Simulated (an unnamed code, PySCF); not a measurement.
A calculation on zinc-blende AlP returned lattice constant a 5.508 Å, bulk modulus 82.6 GPa.

For reference: lattice constant a 5.451 Å (measured, static lattice: zero-point anharmonic expansion removed; as tabulated in Mejia-Rodriguez and Trickey (2018), arXiv:1807.09216).

**Question.** Which level of theory produced these numbers?
A. PBEsol-D3(BJ) (unnamed code)
B. CCSD(T) (PySCF)
C. HSE06 (unnamed code)
D. PBE (unnamed code)

**Answer.** D, PBE (unnamed code)

The others give: HSE06 5.476 Å, 90.8 GPa; PBEsol-D3(BJ) 5.427 Å, 91.3 GPa; CCSD(T) 5.465 Å, 92.8 GPa.

Unless a cell is named, each level is at its own relaxed cell (CCSD(T) 20.40, HSE06 20.52, PBE 20.88, PBEsol-D3(BJ) 19.98 Å³/atom).

The unnamed code's density-functional and Hartree–Fock values are scalar-relativistic unless marked +SOC, with PAW data made under PBE.
